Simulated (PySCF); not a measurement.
# From one method to the next for SO (triplet), part 3 of 3

PySCF 2.14.0; each run moves one setting of the base script, with the edits that it forces. The steps go on from the part before.

## 6. ROHF

Run 4 changes SCF type: UHF → ROHF.

Input file input.py:

```python
from pyscf import gto, scf, mp

mol = gto.M(
    atom='S 0 0 0; O 0 0 1.823',
    basis='ano-rcc-vdzp',
    charge=0,
    spin=2,
    symmetry=True,
    verbose=4,
)
mf = scf.ROHF(mol)
mf = mf.sfx2c1e()
mf = mf.newton()
mf.kernel()
mp.MP2(mf, frozen=6).kernel()
mf.dip_moment()
print('orbital energies (hartree):', mf.mo_energy[..., max(0, mol.nelec[1]-3):mol.nelec[0]+3].round(4))
```

The run is started by

```console
$ python input.py
```

The log of the run:

```text
PySCF version 2.14.0

[INPUT] verbose = 4
[INPUT] num. atoms = 2
[INPUT] num. electrons = 24
[INPUT] charge = 0
[INPUT] spin (= nelec alpha-beta = 2S) = 2
[INPUT] symmetry True subgroup None
[INPUT] Mole.unit = angstrom
[INPUT] Symbol           X                Y                Z      unit          X                Y                Z       unit  Magmom
[INPUT]  1 S      0.000000000000   0.000000000000   0.000000000000 AA    0.000000000000   0.000000000000   0.000000000000 Bohr   0.0
[INPUT]  2 O      0.000000000000   0.000000000000   1.823000000000 AA    0.000000000000   0.000000000000   3.444970725082 Bohr   0.0

nuclear repulsion = 37.155613273593
point group symmetry = Coov
symmetry origin: [0.         0.         1.14832358]
symmetry axis x: [1. 0. 0.]
symmetry axis y: [0. 1. 0.]
symmetry axis z: [0. 0. 1.]
num. orbitals of irrep A1 = 14
num. orbitals of irrep E1x = 7
num. orbitals of irrep E1y = 7
num. orbitals of irrep E2x = 2
num. orbitals of irrep E2y = 2
number of shells = 6
number of NR pGTOs = 139
number of NR cGTOs = 32
basis = ano-rcc-vdzp
ecp = {}
Freeze 0 electrons in irreps []
    24 free electrons in irreps A1 E1x E1y E2x E2y

******** <class 'pyscf.soscf.newton_ah.SecondOrdersfX2C1eSymAdaptedROHF'> ********
method = SecondOrdersfX2C1eSymAdaptedROHF
initial guess = minao
damping factor = 0
level_shift factor = 0
DIIS = <class 'pyscf.scf.diis.CDIIS'>
diis_start_cycle = 1
diis_space = 8
diis_damp = 0
SCF conv_tol = 1e-09
SCF conv_tol_grad = None
SCF max_cycles = 50
direct_scf = True
direct_scf_tol = 1e-13
num. doubly occ = 11  num. singly occ = 2

******** <class 'pyscf.x2c.sfx2c1e.SpinFreeX2CHelper'> ********
approx = 1e
xuncontract = 1
******** <class 'pyscf.x2c.sfx2c1e.sfX2C1eSymAdaptedROHF'> Newton solver flags ********
SCF tol = 1e-09
conv_tol_grad = None
max. SCF cycles = 50
direct_scf = True
direct_scf_tol = 1e-13
max_cycle_inner = 12
max_stepsize = 0.05
ah_start_tol = 1e+09
ah_level_shift = 0
ah_conv_tol = 1e-12
ah_lindep = 1e-14
ah_start_cycle = 1
ah_max_cycle = 40
ah_grad_trust_region = 2.5
kf_interval = 4
kf_trust_region = 5
canonicalization = True
Set conv_tol_grad to 3.16228e-05
HOMO (E1y) = -0.244767940309979  LUMO (A1) = -0.0484338988455737
Initial guess E= -473.321419650099  |g|= 0.545451
macro= 0  E= -473.417503283813  delta_E= -0.0960836  |g|= 0.545451  2 KF 5 JK
macro= 1  E= -473.424368495526  delta_E= -0.00686521  |g|= 0.0224566  3 KF 11 JK
macro= 2  E= -473.425943151281  delta_E= -0.00157466  |g|= 0.00693411  3 KF 9 JK
macro= 3  E= -473.425955472815  delta_E= -1.23215e-05  |g|= 0.000345265  2 KF 10 JK
macro= 4  E= -473.425955478921  delta_E= -6.10567e-09  |g|= 3.43586e-05  1 KF 6 JK
macro= 5  E= -473.425955479035  delta_E= -1.13744e-10  |g|= 1.17276e-05  1 KF 3 JK
Canonicalize SCF orbitals
macro X = 6  E=-473.425955479035  |g|= 1.17276e-05  total 13 KF 51 JK
converged SCF energy = -473.425955479035

WARN: RMP2 method does not support ROHF method. ROHF object is converted to UHF object and UMP2 method is called.

******** <class 'pyscf.mp.ump2.UMP2'> ********
nocc = (np.int64(7), np.int64(5)), nmo = (26, 26)
frozen orbitals 6
E(UMP2) = -473.762791742307  E_corr = -0.336836263272762
E(SCS-UMP2) = -473.743867427778  E_corr = -0.31791194874298
E_corr(same-spin) = -0.0995671929050018
E_corr(oppo-spin) = -0.23726907036776
Dipole moment(X, Y, Z, Debye): -0.00000, -0.00000, -3.88797
orbital energies (hartree): [-0.5159 -0.502  -0.502  -0.2495 -0.2495  0.0858  0.3339  0.3339]
```

Run time: 1.8 s. Hardware: 1 thread, shared host.

Outcome: E(SCF) = -473.425955 Eh (+0.6237 eV from the base), 6 macro-iterations, E(MP2) − E(SCF) = -0.33684 Eh, μ = 3.89 D (of the SCF density).

On these ROHF orbitals the MP2 class gives a UMP2 expression without the singles term, not ROMP2.

## 7. Pbe0 (UKS)

Run 5 changes functional: none (Hartree–Fock) → pbe0; SCF type: UHF → UKS; step after the SCF: mp2 → analyze.

Input file input.py:

```python
from pyscf import gto, dft

mol = gto.M(
    atom='S 0 0 0; O 0 0 1.823',
    basis='ano-rcc-vdzp',
    charge=0,
    spin=2,
    symmetry=True,
    verbose=4,
)
mf = dft.UKS(mol, xc='pbe0')
mf = mf.sfx2c1e()
mf = mf.newton()
mf.kernel()
mf.analyze()
print('orbital energies (hartree):', [e[max(0, n-3):n+3].round(4) for e, n in zip(mf.mo_energy, mol.nelec)])
```

The run is started by

```console
$ python input.py
```

The log of the run:

```text
[lines on the frontier levels of each cycle are left out]
PySCF version 2.14.0

[INPUT] verbose = 4
[INPUT] num. atoms = 2
[INPUT] num. electrons = 24
[INPUT] charge = 0
[INPUT] spin (= nelec alpha-beta = 2S) = 2
[INPUT] symmetry True subgroup None
[INPUT] Mole.unit = angstrom
[INPUT] Symbol           X                Y                Z      unit          X                Y                Z       unit  Magmom
[INPUT]  1 S      0.000000000000   0.000000000000   0.000000000000 AA    0.000000000000   0.000000000000   0.000000000000 Bohr   0.0
[INPUT]  2 O      0.000000000000   0.000000000000   1.823000000000 AA    0.000000000000   0.000000000000   3.444970725082 Bohr   0.0

nuclear repulsion = 37.155613273593
point group symmetry = Coov
symmetry origin: [0.         0.         1.14832358]
symmetry axis x: [1. 0. 0.]
symmetry axis y: [0. 1. 0.]
symmetry axis z: [0. 0. 1.]
num. orbitals of irrep A1 = 14
num. orbitals of irrep E1x = 7
num. orbitals of irrep E1y = 7
num. orbitals of irrep E2x = 2
num. orbitals of irrep E2y = 2
number of shells = 6
number of NR pGTOs = 139
number of NR cGTOs = 32
basis = ano-rcc-vdzp
ecp = {}
Freeze 0 electrons in irreps []
    24 free electrons in irreps A1 E1x E1y E2x E2y

******** <class 'pyscf.soscf.newton_ah.SecondOrdersfX2C1eSymAdaptedUKS'> ********
method = SecondOrdersfX2C1eSymAdaptedUKS
initial guess = minao
damping factor = 0
level_shift factor = 0
DIIS = <class 'pyscf.scf.diis.CDIIS'>
diis_start_cycle = 1
diis_space = 8
diis_damp = 0
SCF conv_tol = 1e-09
SCF conv_tol_grad = None
SCF max_cycles = 50
direct_scf = True
direct_scf_tol = 1e-13
number electrons alpha = 13  beta = 11
XC library pyscf.dft.libxc version 7.0.0
    S. Lehtola, C. Steigemann, M. J.T. Oliveira, and M. A.L. Marques.,  SoftwareX 7, 1–5 (2018)
XC functionals = pbe0
    C. Adamo and V. Barone.,  J. Chem. Phys. 110, 6158 (1999)
    M. Ernzerhof and G. E. Scuseria.,  J. Chem. Phys. 110, 5029 (1999)
radial grids:
    Treutler-Ahlrichs [JCP 102, 346 (1995); DOI:10.1063/1.469408] (M4) radial grids

becke partition: Becke, JCP 88, 2547 (1988); DOI:10.1063/1.454033
pruning grids: <function nwchem_prune>
grids dens level: 3
symmetrized grids: True
atomic radii adjust function: <function treutler_atomic_radii_adjust>
small_rho_cutoff = 0

******** <class 'pyscf.x2c.sfx2c1e.SpinFreeX2CHelper'> ********
approx = 1e
xuncontract = 1
******** <class 'pyscf.x2c.sfx2c1e.sfX2C1eSymAdaptedUKS'> Newton solver flags ********
SCF tol = 1e-09
conv_tol_grad = None
max. SCF cycles = 50
direct_scf = True
direct_scf_tol = 1e-13
max_cycle_inner = 12
max_stepsize = 0.05
ah_start_tol = 1e+09
ah_level_shift = 0
ah_conv_tol = 1e-12
ah_lindep = 1e-14
ah_start_cycle = 1
ah_max_cycle = 40
ah_grad_trust_region = 2.5
kf_interval = 4
kf_trust_region = 5
canonicalization = True
Set conv_tol_grad to 3.16228e-05
tot grids = 32968

Initial guess E= -474.08564100061  |g|= 0.575648
macro= 0  E= -474.24636097148  delta_E= -0.16072  |g|= 0.11444  3 KF 19 JK
macro= 1  E= -474.271111891671  delta_E= -0.0247509  |g|= 0.100499  2 KF 8 JK
macro= 2  E= -474.273040714754  delta_E= -0.00192882  |g|= 0.000380725  3 KF 12 JK
macro= 3  E= -474.273040715957  delta_E= -1.20207e-09  |g|= 2.76722e-05  1 KF 4 JK
macro= 4  E= -474.273040715957  delta_E= -5.11591e-13  |g|= 8.92075e-06  1 KF 2 JK
Canonicalize SCF orbitals
macro X = 5  E=-474.273040715957  |g|= 8.92075e-06  total 11 KF 51 JK
converged SCF energy = -474.273040715957  <S^2> = 2.0150261  2S+1 = 3.0100007
**** SCF Summaries ****
Total Energy =                        -474.273040715957052
Nuclear Repulsion Energy =              37.155613273592984
One-electron Energy =                 -728.119691489222873
Two-electron Energy =                  216.691037499672859
Two-electron Coulomb Energy =          250.645444873751330
DFT Exchange-Correlation Energy =      -33.954407374078457
TODO: total wave-function symmetry for Coov
alpha occupancy for each irrep:     A1  E1x  E1y  E2x  E2y
                                     7    3    3    0    0
beta  occupancy for each irrep:     A1  E1x  E1y  E2x  E2y
                                     7    2    2    0    0
**** MO energy ****
alpha MO #1 (A1 #1), energy= -89.4187079090401 occ= 1
alpha MO #2 (A1 #2), energy= -19.3408510480647 occ= 1
alpha MO #3 (A1 #3), energy= -8.15524365457874 occ= 1
alpha MO #4 (A1 #4), energy= -6.04340872436881 occ= 1
alpha MO #5 (E1x #1), energy= -6.04291707083966 occ= 1
alpha MO #6 (E1y #1), energy= -6.04291707082688 occ= 1
alpha MO #7 (A1 #5), energy= -1.03721243438021 occ= 1
alpha MO #8 (A1 #6), energy= -0.751763808838639 occ= 1
alpha MO #9 (A1 #7), energy= -0.44978700886179 occ= 1
alpha MO #10 (E1x #2), energy= -0.434936421146738 occ= 1
alpha MO #11 (E1y #2), energy= -0.434936421139624 occ= 1
alpha MO #12 (E1x #3), energy= -0.322888096237529 occ= 1
alpha MO #13 (E1y #3), energy= -0.322888096226385 occ= 1
alpha MO #14 (A1 #8), energy= -0.0912450911604302 occ= 0
alpha MO #15 (A1 #9), energy= 0.212502754150917 occ= 0
alpha MO #16 (E1x #4), energy= 0.216080135179934 occ= 0
alpha MO #17 (E1y #4), energy= 0.216080135168244 occ= 0
alpha MO #18 (A1 #10), energy= 0.283374228081457 occ= 0
alpha MO #19 (E2y #1), energy= 0.326854308470702 occ= 0
alpha MO #20 (E2x #1), energy= 0.326854422300799 occ= 0
alpha MO #21 (E1x #5), energy= 0.338563128493492 occ= 0
alpha MO #22 (E1y #5), energy= 0.338563128494283 occ= 0
alpha MO #23 (A1 #11), energy= 0.418253471138313 occ= 0
alpha MO #24 (E1x #6), energy= 0.566142513591108 occ= 0
alpha MO #25 (E1y #6), energy= 0.566142513588575 occ= 0
alpha MO #26 (A1 #12), energy= 0.644745550482872 occ= 0
alpha MO #27 (A1 #13), energy= 1.36905698420993 occ= 0
alpha MO #28 (E2y #2), energy= 1.81748155762713 occ= 0
alpha MO #29 (E2x #2), energy= 1.81748253059903 occ= 0
alpha MO #30 (E1x #7), energy= 1.99516877865675 occ= 0
alpha MO #31 (E1y #7), energy= 1.99516877864331 occ= 0
alpha MO #32 (A1 #14), energy= 2.3474540434726 occ= 0
beta  MO #1 (A1 #1), energy= -89.4119671447542 occ= 1
beta  MO #2 (A1 #2), energy= -19.312645196365 occ= 1
beta  MO #3 (A1 #3), energy= -8.14824121078819 occ= 1
beta  MO #4 (A1 #4), energy= -6.04033060255912 occ= 1
beta  MO #5 (E1x #1), energy= -6.02854300559648 occ= 1
beta  MO #6 (E1y #1), energy= -6.0285430055837 occ= 1
beta  MO #7 (A1 #5), energy= -0.970111205385357 occ= 1
beta  MO #8 (A1 #6), energy= -0.687339176337158 occ= 1
beta  MO #9 (A1 #7), energy= -0.420152906634926 occ= 1
beta  MO #10 (E1x #2), energy= -0.341379277311363 occ= 1
beta  MO #11 (E1y #2), energy= -0.341379277304875 occ= 1
beta  MO #12 (E1x #3), energy= -0.166189155628276 occ= 0
beta  MO #13 (E1y #3), energy= -0.166189155617198 occ= 0
beta  MO #14 (A1 #8), energy= -0.065710492967218 occ= 0
beta  MO #15 (A1 #9), energy= 0.222418269101761 occ= 0
beta  MO #16 (E1x #4), energy= 0.240571279095933 occ= 0
beta  MO #17 (E1y #4), energy= 0.240571279085816 occ= 0
beta  MO #18 (A1 #10), energy= 0.3011754585583 occ= 0
beta  MO #19 (E1x #5), energy= 0.380685646318974 occ= 0
beta  MO #20 (E1y #5), energy= 0.38068564631935 occ= 0
beta  MO #21 (E2y #1), energy= 0.387982237307106 occ= 0
beta  MO #22 (E2x #1), energy= 0.387982271720426 occ= 0
beta  MO #23 (A1 #11), energy= 0.437031840135665 occ= 0
beta  MO #24 (E1x #6), energy= 0.603635084751167 occ= 0
beta  MO #25 (E1y #6), energy= 0.60363508474815 occ= 0
beta  MO #26 (A1 #12), energy= 0.665657863736741 occ= 0
beta  MO #27 (A1 #13), energy= 1.40233629119828 occ= 0
beta  MO #28 (E2y #2), energy= 1.88776755959742 occ= 0
beta  MO #29 (E2x #2), energy= 1.88776853108831 occ= 0
beta  MO #30 (E1x #7), energy= 2.03875299786747 occ= 0
beta  MO #31 (E1y #7), energy= 2.03875299785405 occ= 0
beta  MO #32 (A1 #14), energy= 2.38857575741856 occ= 0
 ** Mulliken pop alpha/beta on meta-lowdin orthogonal AOs **
 ** Mulliken pop       alpha | beta **
pop of  0 S 1s        1.00000 | 1.00000
pop of  0 S 2s        0.99997 | 0.99997
pop of  0 S 3s        0.96106 | 0.95476
pop of  0 S 4s        0.00288 | 0.00261
pop of  0 S 2px       0.99999 | 0.99994
pop of  0 S 2py       0.99999 | 0.99994
pop of  0 S 2pz       0.99994 | 0.99995
pop of  0 S 3px       0.99752 | 0.43930
pop of  0 S 3py       0.99752 | 0.43930
pop of  0 S 3pz       0.40322 | 0.44335
pop of  0 S 4px       0.00159 | 0.00009
pop of  0 S 4py       0.00159 | 0.00009
pop of  0 S 4pz       0.00526 | 0.00515
pop of  0 S 3dxy      0.00000 | 0.00000
pop of  0 S 3dyz      0.00452 | 0.00536
pop of  0 S 3dz^2     0.00527 | 0.00477
pop of  0 S 3dxz      0.00452 | 0.00536
pop of  0 S 3dx2-y2    0.00000 | 0.00000
pop of  1 O 1s        0.99999 | 0.99999
pop of  1 O 2s        0.96609 | 0.96001
pop of  1 O 3s        0.00122 | 0.00138
pop of  1 O 2px       0.99485 | 0.55321
pop of  1 O 2py       0.99485 | 0.55321
pop of  1 O 2pz       0.65293 | 0.62612
pop of  1 O 3px       0.00099 | 0.00130
pop of  1 O 3py       0.00099 | 0.00130
pop of  1 O 3pz       0.00051 | 0.00022
pop of  1 O 3dxy      0.00000 | 0.00000
pop of  1 O 3dyz      0.00054 | 0.00080
pop of  1 O 3dz^2     0.00167 | 0.00172
pop of  1 O 3dxz      0.00054 | 0.00080
pop of  1 O 3dx2-y2    0.00000 | 0.00000
In total            13.00000 | 11.00000
 ** Mulliken atomic charges   ( Nelec_alpha | Nelec_beta ) **
charge of  0S =      0.31521  (     8.38483      7.29995 )
charge of  1O =     -0.31521  (     4.61517      3.70005 )
Dipole moment(X, Y, Z, Debye): -0.00000, -0.00000, -2.04212
orbital energies (hartree): [array([-0.4349, -0.3229, -0.3229, -0.0912,  0.2125,  0.2161]), array([-0.4202, -0.3414, -0.3414, -0.1662, -0.1662, -0.0657])]
```

Wall time 6.3 s (1 thread, shared host).

Result: E(SCF) = -474.273041 Eh, 5 macro-iterations, ⟨S²⟩ = 2.015, μ = 2.04 D.

## 8. Comparison

This closing draws on all 3 parts.

```tsv
run	E(SCF) (hartree)	from base (eV)	cycles	gap, α spin (eV)	SCF dipole (D)	after the SCF
base	-473.448876	0	5 macro	13.36	0.99	MP2 correlation -8.288 eV, core frozen
frequency run	-473.448876	0.0000	5 macro	13.36	0.99	n/a
mn15 (UKS)	-474.439541	not comparable	3 macro	7.64	2.06	n/a
geometry optimisation	-473.448876	0.0000	5 macro	13.36	n/a	bond 1.465 Å, -2.196 eV
ROHF	-473.425955	+0.6237	6 macro	n/a	3.89	MP2 correlation -9.166 eV, core frozen
pbe0 (UKS)	-474.273041	not comparable	5 macro	6.30	2.04	n/a
```

SCF columns refer to the geometry typed in the script.

Wall time on 1 thread, shared host, start-up included: base 1.8 s; frequency run 35 s; mn15 (UKS) 8.3 s; geometry optimisation 38 s; ROHF 1.8 s; pbe0 (UKS) 6.3 s.

The α-spin gap between the frontier levels is 6.3 eV with pbe0 (25 % exact exchange) and 7.6 eV with mn15 (44 %): exact exchange opens it. Total energies of different functionals can't be compared with each other; differences within one functional can. The dearest run is “geometry optimisation”, at 38 s against 1.8 s.
